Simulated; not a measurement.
**Property card for SiC**

SiC:
```
SiC
1.0
    3.05634     0.00000     0.00000
   -1.52817     2.64687     0.00000
    0.00000     0.00000     5.01605
Si C
2 2
Cartesian
  0.00000   1.76458   2.50602
  1.52817   0.88229   5.01405
  0.00000   1.76458   4.39105
  1.52817   0.88229   1.88302
```

Space group P6_3mc (No. 186), wurtzite; conventional cell a = 3.056 Å, b = 3.056 Å, c = 5.016 Å, α = 90.00°, β = 90.00°, γ = 120.00°.

Method: DFT-LDA with PAW potentials. The cell and atoms are relaxed at this level. Other levels are named where they apply.

**Cell and energy**

```json
{
  "volume_per_atom": "10.14 Å³",
  "density": "3.28 g/cm³",
  "Formation energy from the elements (no fitted shifts)": "-0.28 eV/atom"
}
```

**Electronic structure**

```json
{
 "band_gap": "2.13 eV (indirect)",
 "valence_band_maximum": "at Γ",
 "conduction_band_minimum": "at K (2 equivalent valleys)",
 "smallest_direct_gap_on_the_standard_path": "3.92 eV",
 "electron_effective_mass": "0.26, 0.43, 0.43 mₑ (principal values)",
 "Hole effective mass, band 1 of 2 at the edge": "2.5 along x, 1.6 along z (mₑ)",
 "Hole effective mass, band 2 of 2 at the edge": "0.33 along x, 1.6 along z (mₑ)"
}
```

**Mechanics**

```json
{
  "Bulk modulus (Birch–Murnaghan fit)": "231 GPa",
  "Pressure derivative B′": "3.9",
  "Elastic constants (relaxed ions, GPa)": "C11 = 522, C12 = 115, C13 = 59.9, C33 = 564, C44 = 155",
  "mechanical_stability": "stable (all eigenvalues of C positive)",
  "hill_bulk_and_shear_moduli": "231 and 191 GPa",
  "Young's modulus": "449 GPa",
  "Poisson's ratio": "0.18",
  "debye_temperature_from_the_elastic_constants": "1150 K",
  "Piezoelectric stress constants (proper, relaxed ions, C/m²)": "e15 = e24 = -0.10, e31 = e32 = -0.23, e33 = 0.51"
}
```

**Dielectric response**

```json
{
 "Electronic dielectric constant ε∞ (DFPT)": "6.89 (xx = yy), 7.24 (zz)",
 "Static dielectric constant ε0 (ions relaxed, cell fixed)": "10.2 (xx = yy), 11.3 (zz)",
 "Born charges (a third of the trace)": "Si +2.76, C -2.76 e",
 "Largest static χ(2) component": "12 pm/V"
}
```

**Phonons**

```json
{
 "Highest zone-centre frequency (without LO–TO term)": "841 cm⁻¹",
 "zone_centre_stability": "no imaginary mode at Γ",
 "dynamical_stability_on_the_path": "stable (no imaginary branch)",
 "zero_point_energy": "111.1 meV/atom",
 "Vibrational entropy at 300 K": "8.5 J/(K·mol of atoms)"
}
```

Measured values beside these (the calculation is for a static lattice, so differences also hold thermal and zero-point effects unless the basis says static lattice):

| quantity | measured | LDA | basis and source |
|---|---|---|---|
| gap (eV) | 3.33 | 2.13 | temperature not stated; as given in Daiki Deguchi, Kazunori Sato, Hiori Kino et al., Japanese Journal of Applied Physics (2016), arXiv:1512.06930 |
| a (Å) | 3.076 | 3.056 | room temperature; as given in Beate Paulus, Fa-Jian Shi, Hermann Stoll, Journal of Physics Condensed Matter (1997), arXiv:cond-mat/9701136 |
| c (Å) | 5.048 | 5.016 | room temperature; as given in Beate Paulus, Fa-Jian Shi, Hermann Stoll, Journal of Physics Condensed Matter (1997), arXiv:cond-mat/9701136 |

The LDA relaxation kept the symmetry of its start. Signs of piezoelectric constants follow the polarity of the cell as given. The references are the lowest solids computed at this level, not always the standard phases.

Potentials: the earlier of the program's two PAW sets. The files were generated under PBE; for other functionals the program regenerates the frozen cores, and for LDA and PBEsol the local potential too.
